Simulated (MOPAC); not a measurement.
# PM6-DH+ run of C6H12 (2-methyl-2-pentene)

Aim: a structure relaxation of C6H12 (2-methyl-2-pentene). 

Program for the calculation: MOPAC 23.2.5.

4 further runs of the same task are left out: 2 that didn't finish, 2 set aside as unsound or not needed.

**The experiment to reproduce.**

From CRC Handbook of Chemistry and Physics, for the gas at 298.15 K: heat of formation -16 kcal/mol.

The results are compared with them further down.

## Step 1: The system as given

The species is C6H12 (18 atoms), meant as a singlet with charge 0. SMILES: `CCC=C(C)C`. All atoms were displaced at random from a relaxed shape. The run starts from this shape.

Some bond lengths: C1–C2 1.515 Å, C2–C3 1.495 Å, C3–C4 1.295 Å, C4–C5 1.508 Å, C4–C6 1.524 Å, C1–H7 1.081 Å, C1–H8 1.103 Å, C1–H9 1.076 Å, C2–H10 1.094 Å, C2–H11 1.089 Å, C3–H12 1.090 Å, C5–H13 1.077 Å, C5–H14 1.116 Å, C5–H15 1.064 Å, C6–H16 1.108 Å, C6–H17 1.072 Å. Some angles: C1–C2–C3 110.2°, C2–C3–C4 129.1°, C3–C4–C5 123.7°, C3–C4–C6 125.3°, C5–C4–C6 110.9°, C1–C2–H10 109.1°, C1–C2–H11 110.1°, C3–C2–H10 110.9°, C3–C2–H11 108.6°, C2–C1–H7 111.1°.

## Step 2: A structure relaxation at PM6-DH+

File run.mop:

```
EF DISP PRECISE MULLIK CYCLES=300 GNORM=0.01 PM6-DH+ AUX(PRECISION=9) THREADS=1
PM6-DH+ optimise

C     -2.126077 1    -1.176852 1    -0.576773 1
C     -0.870009 1    -1.367815 1     0.248187 1
C     -0.334747 1    -0.043061 1     0.689416 1
C      0.704502 1     0.600949 1     0.262290 1
C      1.147761 1     1.933696 1     0.811515 1
C      1.626060 1     0.141555 1    -0.861830 1
H     -2.887767 1    -0.659642 1    -0.010765 1
H     -2.526654 1    -2.156724 1    -0.888153 1
H     -1.922024 1    -0.599946 1    -1.462408 1
H     -0.129555 1    -1.909372 1    -0.347409 1
H     -1.090482 1    -1.964683 1     1.132361 1
H     -0.890406 1     0.406989 1     1.512192 1
H      2.153913 1     1.882111 1     1.192732 1
H      0.458374 1     2.228219 1     1.637674 1
H      1.094093 1     2.685639 1     0.060580 1
H      2.632785 1    -0.094066 1    -0.463502 1
H      1.733370 1     0.910287 1    -1.601573 1
H      1.262492 1    -0.773942 1    -1.337956 1
```

Run with:

```bash
$ mopac run.mop
```

run.out:

```text
MOPAC v23.2.5
PM6-DH+ CALCULATION RESULTS
[...]
 *  GNORM      - EXIT WHEN GRADIENT NORM DROPS BELOW 0.010
[...]
           Empirical Formula: C6 H12  =    18 atoms
      MOLECULAR POINT GROUP   :   C1
[...]
 CYCLE:     1 TIME:   0.008 TIME LEFT:  2.00D  GRAD.:   363.610 HEAT: -10.47856
[...]
 CYCLE:   202 TIME:   0.008 TIME LEFT:  2.00D  GRAD.:     0.019 HEAT: -18.06560
[...]
     SCF FIELD WAS ACHIEVED
[...]
                              SUM =        -18.06560 KCAL/MOL = FINAL HEAT OF FORMATION
          TOTAL ENERGY            =       -898.48199 EV
          ELECTRONIC ENERGY       =      -4121.19356 EV
          CORE-CORE REPULSION     =       3222.71158 EV
          COSMO AREA              =        147.26 SQUARE ANGSTROMS
          COSMO VOLUME            =        137.36 CUBIC ANGSTROMS
          GRADIENT NORM           =          0.01870          =       0.00441 PER ATOM
          IONIZATION POTENTIAL    =          9.120087 EV
          HOMO LUMO ENERGIES (EV) =         -9.120  1.614
          NO. OF FILLED LEVELS    =         18
          MOLECULAR WEIGHT        =         84.1608         POINT GROUP:  C1
[...]
                             CARTESIAN COORDINATES
   1    C       -2.255843762    -1.235536983    -0.470315189
   2    C       -0.839843960    -1.319714148     0.100349084
   3    C       -0.372304279     0.010086078     0.611231247
   4    C        0.756659455     0.630925849     0.238349387
   5    C        1.141837089     1.960759103     0.816585520
   6    C        1.727658157     0.080568373    -0.760414145
   7    H       -2.979260441    -0.920417788     0.289942943
   8    H       -2.585190619    -2.203700726    -0.861159456
   9    H       -2.308791639    -0.508968983    -1.289917567
  10    H       -0.149598655    -1.714815546    -0.676400737
  11    H       -0.808780483    -2.057030190     0.930211116
  12    H       -1.042089461     0.464173207     1.341244109
  13    H        2.146462614     1.927147508     1.258148235
[...]
              NET ATOMIC CHARGES AND DIPOLE CONTRIBUTIONS
  ATOM NO.   TYPE          CHARGE      No. of ELECS.   s-Pop       p-Pop
    1          C          -0.458448        4.4584     1.08212     3.37633
    2          C          -0.198358        4.1984     1.07318     3.12517
    3          C          -0.274526        4.2745     1.11219     3.16234
    4          C           0.130601        3.8694     1.08413     2.78527
    5          C          -0.504823        4.5048     1.08416     3.42066
    6          C          -0.501210        4.5012     1.08330     3.41791
    7          H           0.146186        0.8538     0.85381
    8          H           0.141280        0.8587     0.85872
    9          H           0.150115        0.8499     0.84989
   10          H           0.126597        0.8734     0.87340
   11          H           0.129715        0.8703     0.87029
   12          H           0.149225        0.8508     0.85078
[...]
 DIPOLE           X         Y         Z       TOTAL
 POINT-CHG.     0.465     0.119    -0.205     0.522
 HYBRID         0.060     0.099    -0.063     0.132
 SUM            0.525     0.219    -0.268     0.628
[...]
 * JOB ENDED NORMALLY *
[...]
```

Wall time 1.4 s (1 thread of Arm Neoverse N1, shared host).

Steps, from the record of the run:

| step | energy from the first frame kept (eV) | largest force (eV/Å) |
| --- | --- | --- |
| 0 | 0.0000 | 11.6056 |
| 9 | -0.3181 | 0.1094 |
| 18 | -0.3236 | 0.0530 |
| 27 | -0.3252 | 0.0125 |
| 36 | -0.3262 | 0.0174 |
| 45 | -0.3267 | 0.0171 |
| 54 | -0.3275 | 0.0082 |
| 63 | -0.3278 | 0.0142 |
| 72 | -0.3279 | 0.0059 |
| 81 | -0.3284 | 0.0125 |
| 90 | -0.3285 | 0.0016 |
| 99 | -0.3285 | 0.0044 |
| 108 | -0.3287 | 0.0127 |
| 117 | -0.3288 | 0.0013 |
| 126 | -0.3288 | 0.0600 |
| 135 | -0.3290 | 0.0010 |
| 144 | -0.3290 | 0.0011 |
| 153 | -0.3290 | 0.0011 |
| 162 | -0.3290 | 0.0006 |
| 171 | -0.3290 | 0.0004 |
| 180 | -0.3290 | 0.0006 |
| 189 | -0.3290 | 0.0003 |
| 198 | -0.3290 | 0.0003 |
| 201 | -0.3290 | 0.0003 |

After the run. Some bond lengths: C1–C2 1.529 Å, C2–C3 1.499 Å, C3–C4 1.341 Å, C4–C5 1.500 Å, C4–C6 1.498 Å, C1–H7 1.096 Å, C1–H8 1.095 Å, C1–H9 1.097 Å, C2–H10 1.112 Å, C2–H11 1.111 Å, C3–H12 1.090 Å, C5–H13 1.098 Å, C5–H14 1.097 Å, C5–H15 1.098 Å, C6–H16 1.098 Å, C6–H17 1.097 Å. Some angles: C1–C2–C3 111.5°, C2–C3–C4 125.3°, C3–C4–C5 121.3°, C3–C4–C6 124.1°, C5–C4–C6 114.6°, C1–C2–H10 109.5°, C1–C2–H11 110.0°, C3–C2–H10 111.1°, C3–C2–H11 109.0°, C2–C1–H7 111.6°.

## Step 3: Outcome

Level: PM6-DH+.

| quantity | value |
| --- | --- |
| total energy at the end | -33.01860 Eh |
| dipole moment | 0.63 D |
| HOMO energy | -9.12 eV |
| LUMO energy | 1.61 eV |
| HOMO–LUMO gap | 10.73 eV |
| dispersion energy | -4.79 kJ/mol |
| heat of formation | -18.1 kcal/mol |

In words: At the final geometry: Some bond lengths: C1–C2 1.529 Å, C2–C3 1.499 Å, C3–C4 1.341 Å, C4–C5 1.500 Å, C4–C6 1.498 Å, C1–H7 1.096 Å, C1–H8 1.095 Å, C1–H9 1.097 Å, C2–H10 1.112 Å, C2–H11 1.111 Å, C3–H12 1.090 Å, C5–H13 1.098 Å, C5–H14 1.097 Å, C5–H15 1.098 Å, C6–H16 1.098 Å, C6–H17 1.097 Å. Some angles: C1–C2–C3 111.5°, C2–C3–C4 125.3°, C3–C4–C5 121.3°, C3–C4–C6 124.1°, C5–C4–C6 114.6°, C1–C2–H10 109.5°, C1–C2–H11 110.0°, C3–C2–H10 111.1°, C3–C2–H11 109.0°, C2–C1–H7 111.6°. The optimisation took 201 steps and changed the energy by -0.329 eV. Mulliken charges run from -0.64 on C5 to +0.21 on H15. The measured heat of formation at 298 K is -16.0 kcal/mol (CRC Handbook of Chemistry and Physics); the method is off by -2.1 kcal/mol.
